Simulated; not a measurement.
Task: Te2Pt in space group P-3m1 (No. 164; Te on 2d, Pt on 1a) is relaxed with PBE+D3(BJ) in a plane-wave PAW code. What lattice parameters of the conventional cell result?

Result: a = 4.053 Å, c = 5.090 Å.

Task: Give the free coordinates with the occupied sites.

Result: In one choice of origin and axes:

| atom | site | symmetry | x | y | z |
|---|---|---|---|---|---|
| Te | 2d | 3m. | 0.3333 | 0.6667 | 0.2671 |
| Pt | 1a | -3m. | 0.0000 | 0.0000 | 0.0000 |

Task: Is it a metal or does it have a gap at this level?

Result: No gap at this level.

Measured, for comparison: a (Å) 4.026 [temperature not stated; as given in arXiv:2312.15371] against 4.053; c (Å) 5.221 [temperature not stated; as given in arXiv:2312.15371] against 5.090. The calculation is for a static lattice.

The PBE+D3(BJ) relaxation kept the symmetry of its start. The run is not spin-polarised. Spin–orbit coupling is left out wherever it is not named.

Potentials: the earlier of the program's two PAW sets.
